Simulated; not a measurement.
# SiH₄ (singlet): one geometry, many settings at distance H1–H2 along a hydrogen transfer = 0.693 Å

What do other methods and options give for SiH₄ (singlet) at this geometry, and how long do they take?

Method: the settings change from run to run; program: unnamed code, Gaussian basis.

4 further runs of the same task are left out: 4 that didn't finish.

## (1) The geometry

The geometry derives from fragments relaxed apart (PBE0/def2-TZVP) and kept rigid, so it is no stationary point. A hydrogen atom is moved between rigid fragments.

5 atoms, charge 0, spin multiplicity 1.

Atoms are counted from 1 here; the program's logs count them from 0.

Bond lengths: H1–H2 0.693 Å, Si3–H4 1.526 Å, Si3–H5 1.526 Å. Angles: H4–Si3–H5 91.2°.

## (2) CASSCF(6,5)/cc-pVDZ

in.yaml

```yaml
crystal:
  periodic: [false, false, false]
  atoms:
    - {symbol: H, position_ang: [-2.418253, 0.054876, 0.000000]}
    - {symbol: H, position_ang: [-1.725253, 0.054876, 0.000000]}
    - {symbol: Si, position_ang: [0.097747, 0.054876, 0.000000]}
    - {symbol: H, position_ang: [0.709927, -0.819409, 1.090012]}
    - {symbol: H, position_ang: [0.709927, -0.819409, -1.090012]}
basis:
  gaussian: {orbitals: cc-pVDZ, fitting: {mean_field: def2-universal-jkfit}}
correlation: {active_space: {window: {electrons: 6, orbitals: 5}}}
scf: {lower_state_search: off}
```

Launch:

```
> dft run in.yaml --threads 1 --pin off --events-out ev --progress --plain --max-ram 2393MiB
```

Log:

```text
Functional definition: HF
  name "HF"
  cite "Fock, Z. Phys. 61, 126 (1930) doi:10.1007/BF01340294"
  parent pbe
  exchange = exact_x
  correlation = 0
these checks for a lower state are left out or cut short: stability, starts, cluster_reference, orbital_swaps, neighbouring_geometries, increment
200 factors; integrals over basis functions are off by at most 3.8e-1 eV
mean field evaluation 1: about -7921.0001 eV, gradient 9.5e0 eV
mean field evaluation 2: about -7921.4895 eV, gradient 2.4e0 eV
mean field evaluation 4: about -7921.5315 eV, gradient 1.4e-1 eV
mean field -7921.53194729 eV, -291.1109296556 hartree, gradient 1.8e-6 eV, S^2 0.000000; 0 other end points of the search recorded, 0 dependent functions left out
reference -7921.53194729 eV, -291.1109296556 hartree; 9, 9 occupied and 29, 29 virtual orbitals, 200 factors
state -7922.30596568 eV, -291.1393743070 hartree
Total energy: -7922.30596568 eV, -291.1393743070 hartree
Checks for a lower state left out: stability, starts, cluster_reference, orbital_swaps, neighbouring_geometries, increment
```

Wall time 0.33 s (1 thread of Arm Neoverse N1, shared host).

From the report: 100 determinants; active occupations 2.00, 2.00, 1.92, 0.06, 0.03.

## (3) CISDT/STO-3G

in.yaml: that of step 2 with these lines changed.

```diff
@@ -9,4 +9,4 @@
 basis:
-  gaussian: {orbitals: cc-pVDZ, fitting: {mean_field: def2-universal-jkfit}}
-correlation: {active_space: {window: {electrons: 6, orbitals: 5}}}
+  gaussian: {orbitals: STO-3G}
+correlation: {active_space: {ras: {orbitals: [4, 0, 4], electrons: 8, max_holes: 3, max_particles: 3}, fixed_orbitals: true}}
 scf: {lower_state_search: off}
```

Launched as before.

Log:

```text
Functional definition: HF
  name "HF"
  cite "Fock, Z. Phys. 61, 126 (1930) doi:10.1007/BF01340294"
  parent pbe
  exchange = exact_x
  correlation = 0
these checks for a lower state are left out or cut short: stability, starts, cluster_reference, orbital_swaps, neighbouring_geometries, increment
142 factors; integrals over basis functions are off by at most 1.9e-5 eV
mean field evaluation 1: about -7829.7818 eV, gradient 7.7e0 eV
mean field evaluation 2: about -7829.7976 eV, gradient 7.7e0 eV
mean field evaluation 4: about -7830.1151 eV, gradient 3.5e-1 eV
mean field evaluation 8: about -7830.1157 eV, gradient 2.6e-6 eV
mean field -7830.11568200 eV, -287.7514438704 hartree, gradient 2.0e-6 eV, S^2 0.000000; 0 other end points of the search recorded, 0 dependent functions left out
reference -7830.11568200 eV, -287.7514438704 hartree; 9, 9 occupied and 4, 4 virtual orbitals, 142 factors
state -7832.03785038 eV, -287.8220822556 hartree
Total energy: -7832.03785038 eV, -287.8220822556 hartree
Checks for a lower state left out: stability, starts, cluster_reference, orbital_swaps, neighbouring_geometries, increment
```

Run time: 0.18 s. Hardware: 1 thread of Arm Neoverse N1, shared host.

From the report: 789 determinants.

## (4) CISD/6-31G*

in.yaml: that of step 3 with these lines changed.

```diff
@@ -9,4 +9,3 @@
 basis:
-  gaussian: {orbitals: STO-3G}
-correlation: {active_space: {ras: {orbitals: [4, 0, 4], electrons: 8, max_holes: 3, max_particles: 3}, fixed_orbitals: true}}
-scf: {lower_state_search: off}
+  gaussian: {orbitals: "6-31G*"}
+correlation: {active_space: {ras: {orbitals: [4, 0, 18], electrons: 8, max_holes: 2, max_particles: 2}, fixed_orbitals: true}}
```

Launched as before.

Log:

```text
Functional definition: HF
  name "HF"
  cite "Fock, Z. Phys. 61, 126 (1930) doi:10.1007/BF01340294"
  parent pbe
  exchange = exact_x
  correlation = 0
293 factors; integrals over basis functions are off by at most 1.0e-3 eV
mean field evaluation 1: about -7920.5251 eV, gradient 9.3e0 eV
mean field evaluation 2: about -7920.5267 eV, gradient 9.3e0 eV
mean field evaluation 4: about -7921.0026 eV, gradient 4.4e-1 eV
mean field evaluation 8: about -7921.0043 eV, gradient 8.2e-5 eV
mean field -7921.00429520 eV, -291.0915387990 hartree, gradient 8.3e-7 eV, S^2 0.000000; 0 other end points of the search recorded, 0 dependent functions left out
reference -7921.00429520 eV, -291.0915387990 hartree; 9, 9 occupied and 18, 18 virtual orbitals, 293 factors
state -7924.10912865 eV, -291.2056393239 hartree
Total energy: -7924.10912865 eV, -291.2056393239 hartree
```

Wall time 0.7 s (1 thread of Arm Neoverse N1, shared host).

From the report: 3,727 determinants.

## (5) CCSDT(Q) on RHF/cc-pVDZ

in.yaml: that of step 4 with these lines changed.

```diff
@@ -9,3 +9,6 @@
 basis:
-  gaussian: {orbitals: "6-31G*"}
-correlation: {active_space: {ras: {orbitals: [4, 0, 18], electrons: 8, max_holes: 2, max_particles: 2}, fixed_orbitals: true}}
+  gaussian: {orbitals: cc-pVDZ}
+magnetization: {spin_polarized: false}
+hamiltonian: {pseudopotentials: {relativity: none}}
+correlation: {method: ccsdt_q, electrons: outside_noble_gas}
+accuracy: high
```

Launched as before.

Log, cut to the lines that bear on the results:

```text
Functional definition: HF
  name "HF"
  cite "Fock, Z. Phys. 61, 126 (1930) doi:10.1007/BF01340294"
  parent pbe
[...]
782 factors; integrals over basis functions are off by at most 4.0e-9 eV
[...]
mean field -7921.53123246 eV, -291.1109033863 hartree, gradient 2.2e-8 eV, S^2 0.000000; 0 other end points of the search recorded, 0 dependent functions left out; unrestricted orbitals would lower it
5 core orbitals not correlated: weight in the atoms' cores, before any rotation towards them, 1.000 or more for the frozen orbitals, at most 0.000 for the correlated occupied ones
reference -7921.53123246 eV, -291.1109033863 hartree; 4, 4 occupied and 29, 29 virtual orbitals, 782 factors
second order -3.30355430 eV of doubles, -0.00000000 eV of singles
cycle   1  -3.97370161 eV  change   -6.7e-1 eV  update   7.1e-2
[...]
cycle  27  -4.36532953 eV  change  -7.7e-10 eV  update  3.8e-10
perturbative correction -0.00346496 eV, -0.0001273350 hartree
Total energy: -7925.90002695 eV, -291.2714536225 hartree
```

It took 7 s on 1 thread of Arm Neoverse N1, shared host.

From the report: correlation -4.3688 eV; T1 0.014; largest double amplitude 0.11.

## (6) CCSD on RHF/pcseg-2

in.yaml: that of step 5 with these lines changed.

```diff
@@ -9,6 +9,5 @@
 basis:
-  gaussian: {orbitals: cc-pVDZ}
+  gaussian: {orbitals: pcseg-2}
 magnetization: {spin_polarized: false}
-hamiltonian: {pseudopotentials: {relativity: none}}
-correlation: {method: ccsdt_q, electrons: outside_noble_gas}
+correlation: {method: ccsd, electrons: outside_noble_gas}
 accuracy: high
```

Same command.

Log, cut to the lines that bear on the results:

```text
Functional definition: HF
  name "HF"
  cite "Fock, Z. Phys. 61, 126 (1930) doi:10.1007/BF01340294"
  parent pbe
[...]
1464 factors; integrals over basis functions are off by at most 3.9e-9 eV
[...]
mean field -7921.85271342 eV, -291.1227175937 hartree, gradient 7.9e-9 eV, S^2 0.000000; 0 other end points of the search recorded, 0 dependent functions left out; unrestricted orbitals would lower it
5 core orbitals not correlated: weight in the atoms' cores, before any rotation towards them, 1.000 or more for the frozen orbitals, at most 0.000 for the correlated occupied ones
reference -7921.85271342 eV, -291.1227175937 hartree; 4, 4 occupied and 81, 81 virtual orbitals, 1464 factors
second order -3.92602781 eV of doubles, -0.00000000 eV of singles
cycle   1  -4.53801216 eV  change   -6.1e-1 eV  update   6.5e-2
[...]
cycle  27  -4.81579079 eV  change   2.5e-10 eV  update  4.1e-10
Total energy: -7926.66850422 eV, -291.2996946411 hartree
```

Run time: 8.5 s. Hardware: 1 thread of Arm Neoverse N1, shared host; peak memory 0.43 GiB.

From the report: correlation -4.8158 eV; T1 0.016; largest double amplitude 0.09.

## (7) BCCD(T)/6-31G*

in.yaml: that of step 6 with these lines changed.

```diff
@@ -9,5 +9,6 @@
 basis:
-  gaussian: {orbitals: pcseg-2}
+  gaussian: {orbitals: "6-31G*"}
 magnetization: {spin_polarized: false}
-correlation: {method: ccsd, electrons: outside_noble_gas}
-accuracy: high
+hamiltonian: {xc: {name: B3LYP}}
+correlation: {method: bccd_t, electrons: outside_noble_gas}
+scf: {lower_state_search: light}
```

Same command.

Log, cut to the lines that bear on the results:

```text
Functional definition: B3LYP
  name "B3LYP"
  cite "Stephens, Devlin, Chabalowski & Frisch, J. Phys. Chem. 98, 11623 (1994) doi:10.1021/j100096a001"
  cite "Becke, Phys. Rev. A 38, 3098 (1988) doi:10.1103/PhysRevA.38.3098"
  cite "Lee, Yang & Parr, Phys. Rev. B 37, 785 (1988) doi:10.1103/PhysRevB.37.785"
  cite "Vosko, Wilk & Nusair, Can. J. Phys. 58, 1200 (1980) doi:10.1139/p80-159"
[...]
293 factors; integrals over basis functions are off by at most 1.0e-3 eV
[...]
mean field -7939.35402107 eV, -291.7658787869 hartree, gradient 3.4e-6 eV, S^2 0.000000; 0 other end points of the search recorded, 0 dependent functions left out
5 core orbitals not correlated: weight in the atoms' cores, before any rotation towards them, 1.000 or more for the frozen orbitals, at most 0.000 for the correlated occupied ones
reference -7920.77544173 eV, -291.0831285892 hartree; 4, 4 occupied and 18, 18 virtual orbitals, 293 factors
second order -2.55619230 eV of doubles, -0.12893053 eV of singles
cycle   1  -3.18400609 eV  change   -5.0e-1 eV  update   6.3e-2
[...]
cycle  10  -3.43779511 eV  change    5.1e-7 eV  update   8.6e-6
perturbative correction -0.06680226 eV, -0.0024549379 hartree
Total energy: -7924.28003911 eV, -291.2119201672 hartree
```

It took 1.1 s on 1 thread of Arm Neoverse N1, shared host.

From the report: correlation -3.5046 eV; largest double amplitude 0.10.

## (8) MRCISD+Q(relaxed)(4,5)/6-31G

in.yaml: that of step 7 with these lines changed.

```diff
@@ -9,6 +9,3 @@
 basis:
-  gaussian: {orbitals: "6-31G*"}
-magnetization: {spin_polarized: false}
-hamiltonian: {xc: {name: B3LYP}}
-correlation: {method: bccd_t, electrons: outside_noble_gas}
-scf: {lower_state_search: light}
+  gaussian: {orbitals: 6-31G}
+correlation: {method: fic_mrcisd_q_relaxed, electrons: all, active_space: {window: {electrons: 4, orbitals: 5}}}
```

Same command.

Log, cut to the lines that bear on the results:

```text
Functional definition: HF
  name "HF"
  cite "Fock, Z. Phys. 61, 126 (1930) doi:10.1007/BF01340294"
  parent pbe
[...]
268 factors; integrals over basis functions are off by at most 9.9e-4 eV
[...]
mean field -7920.20025501 eV, -291.0619908670 hartree, gradient 2.7e-6 eV, S^2 0.000000; 0 other end points of the search recorded, 0 dependent functions left out; unrestricted orbitals would lower it
reference -7920.20025501 eV, -291.0619908670 hartree; 9, 9 occupied and 12, 12 virtual orbitals, 268 factors
state -7921.15535642 eV, -291.0970901966 hartree
contracted CI cycle   1: correlation 0.00000000 eV, 0.0000000000 hartree, residual 9.52e0 eV
contracted CI cycle   2: correlation -1.46383635 eV, -0.0537949936 hartree, residual 2.48e0 eV
contracted CI cycle   3: correlation -1.56158725 eV, -0.0573872730 hartree, residual 9.42e-1 eV
contracted CI cycle   4: correlation -1.58311007 eV, -0.0581782219 hartree, residual 5.61e-1 eV
contracted CI cycle   5: correlation -1.59023719 eV, -0.0584401388 hartree, residual 3.16e-1 eV
contracted CI cycle   6: correlation -1.59256252 eV, -0.0585255933 hartree, residual 1.80e-1 eV
contracted CI cycle   7: correlation -1.59331205 eV, -0.0585531379 hartree, residual 1.03e-1 eV
contracted CI cycle   8: correlation -1.59355265 eV, -0.0585619797 hartree, residual 5.56e-2 eV
contracted CI cycle   9: correlation -1.59361256 eV, -0.0585641814 hartree, residual 2.99e-2 eV
contracted CI cycle  10: correlation -1.59363033 eV, -0.0585648345 hartree, residual 1.43e-2 eV
contracted CI cycle  11: correlation -1.59363443 eV, -0.0585649850 hartree, residual 6.77e-3 eV
contracted CI cycle  12: correlation -1.59363543 eV, -0.0585650220 hartree, residual 3.20e-3 eV
contracted CI cycle  13: correlation -1.59363569 eV, -0.0585650313 hartree, residual 1.94e-3 eV
state -7921.15535642 eV, -291.0970901966 hartree; corrected -7922.83135818 eV, -291.1586821250 hartree
Total energy: -7922.83135818 eV, -291.1586821250 hartree
```

It took 1.8 s on 1 thread of Arm Neoverse N1, shared host.

From the report: 100 determinants; active occupations 1.98, 1.97, 0.03, 0.03, 0.00.

## (9) MRCISD+Q(relaxed)(4,8)/6-31G

in.yaml: that of step 8 with these lines changed.

```diff
@@ -10,2 +10,3 @@
   gaussian: {orbitals: 6-31G}
-correlation: {method: fic_mrcisd_q_relaxed, electrons: all, active_space: {window: {electrons: 4, orbitals: 5}}}
+correlation: {method: fic_mrcisd_q_relaxed, electrons: all, active_space: {window: {electrons: 4, orbitals: 8}}}
+scf: {lower_state_search: off}
```

Same command.

Log, cut to the lines that bear on the results:

```text
Functional definition: HF
  name "HF"
  cite "Fock, Z. Phys. 61, 126 (1930) doi:10.1007/BF01340294"
  parent pbe
[...]
268 factors; integrals over basis functions are off by at most 9.9e-4 eV
[...]
mean field -7920.20025501 eV, -291.0619908670 hartree, gradient 2.7e-6 eV, S^2 0.000000; 0 other end points of the search recorded, 0 dependent functions left out
reference -7920.20025501 eV, -291.0619908670 hartree; 9, 9 occupied and 12, 12 virtual orbitals, 268 factors
state -7921.27110948 eV, -291.1013440432 hartree
contracted CI cycle   1: correlation -0.00000000 eV, -0.0000000000 hartree, residual 9.21e0 eV
contracted CI cycle   2: correlation -1.33784881 eV, -0.0491650370 hartree, residual 2.52e0 eV
contracted CI cycle   3: correlation -1.44730692 eV, -0.0531875484 hartree, residual 1.03e0 eV
contracted CI cycle   4: correlation -1.47300294 eV, -0.0541318594 hartree, residual 6.49e-1 eV
[...]
contracted CI cycle   8: correlation -1.48791731 eV, -0.0546799526 hartree, residual 7.37e-2 eV
contracted CI cycle   9: correlation -1.48802039 eV, -0.0546837408 hartree, residual 3.70e-2 eV
contracted CI cycle  10: correlation -1.48804581 eV, -0.0546846747 hartree, residual 1.93e-2 eV
contracted CI cycle  11: correlation -1.48805400 eV, -0.0546849759 hartree, residual 1.12e-2 eV
contracted CI cycle  12: correlation -1.48805684 eV, -0.0546850802 hartree, residual 7.47e-3 eV
contracted CI cycle  13: correlation -1.48805806 eV, -0.0546851250 hartree, residual 4.58e-3 eV
contracted CI cycle  14: correlation -1.48805859 eV, -0.0546851446 hartree, residual 2.86e-3 eV
contracted CI cycle  15: correlation -1.48805879 eV, -0.0546851520 hartree, residual 1.85e-3 eV
state -7921.27110948 eV, -291.1013440432 hartree; corrected -7922.83357522 eV, -291.1587636000 hartree
Total energy: -7922.83357522 eV, -291.1587636000 hartree
Checks for a lower state left out: stability, starts, cluster_reference, orbital_swaps, neighbouring_geometries, increment
```

Run time: 6.5 s. Hardware: 1 thread of Arm Neoverse N1, shared host.

From the report: 784 determinants; active occupations 1.97, 1.97, 0.03, 0.03, 0.00, 0.00, 0.00, 0.00.

## (10) All runs side by side

```csv
level,correlated,functions,energy (eV),time
"CASSCF(6,5)/cc-pVDZ",,38,-7922.3060,0.33 s
CISDT/STO-3G,outside noble gas,13,-7832.0379,0.18 s
CISD/6-31G*,outside noble gas,27,-7924.1091,0.7 s
CCSDT(Q) on RHF/cc-pVDZ,outside noble gas,38,-7925.9000,7 s
CCSD on RHF/pcseg-2,outside noble gas,90,-7926.6685,8.5 s
BCCD(T)/6-31G* (on B3LYP orbitals),outside noble gas,27,-7924.2800,1.1 s
"MRCISD+Q(relaxed)(4,5)/6-31G",all,21,-7922.8314,1.8 s
"MRCISD+Q(relaxed)(4,8)/6-31G",all,21,-7922.8336,6.5 s
```

## (11) Outcome

| quantity | value |
| --- | --- |
| runs | 8 |
| quickest | CISDT/STO-3G, 0.18 s |
| slowest | CCSD on RHF/pcseg-2, 8.5 s |

What this shows: Total energies in different bases, with other cores or another treatment of relativity can't be set against each other. CCSD on RHF/pcseg-2 took 47 times as long as CISDT/STO-3G; the jobs differ in more than the method.
